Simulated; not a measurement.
Consider the following.

Ag2PdO2:
Space group Immm (No. 71); a = 2.9779 Å, b = 4.4978 Å, c = 9.9259 Å, α = β = γ = 90.00°

| atom | site | symmetry | x | y | z |
|---|---|---|---|---|---|
| Pd | 2a | mmm | 0.0000 | 0.0000 | 0.0000 |
| O | 4j | mm2 | 0.5000 | 0.0000 | 0.1398 |
| Ag | 4i | mm2 | 0.0000 | 0.0000 | 0.3601 |
(The calculation used a cell of 5 atoms; values per cell refer to that cell.)

This is the PBEsol-relaxed structure.

Task: All from plane-wave PAW PBEsol, unless another level is named. Give the electronic character.

Result: metallic (no gap).

Task: Give the density of states at the Fermi level.

Result: 0.04 states/eV per atom (mean over ±0.08 eV).

Task: Next, the formation energy from the elements (no fitted shifts)?

Result: -0.18 eV/atom.

The workflow started from an entry of the Crystallography Open Database (COD). Its standing as an ambient phase is unchecked. The cell was relaxed with PBEsol under the symmetry of its start; whether a distortion lowers the energy is not shown. The run is not spin-polarised. The measured gap is 0.18 eV (electrical transport; temperature not stated; as given in Jiangang He, Cesare Franchini, Journal of Physics Condensed Matter (2017), arXiv:1706.08159), which this level misses. The references are the lowest solids computed at this level, not always the standard phases (solids in place of the gases). Scalar-relativistic: spin–orbit coupling is off unless named, which matters more the heavier the elements.

Potentials: the later of the program's two PAW sets.
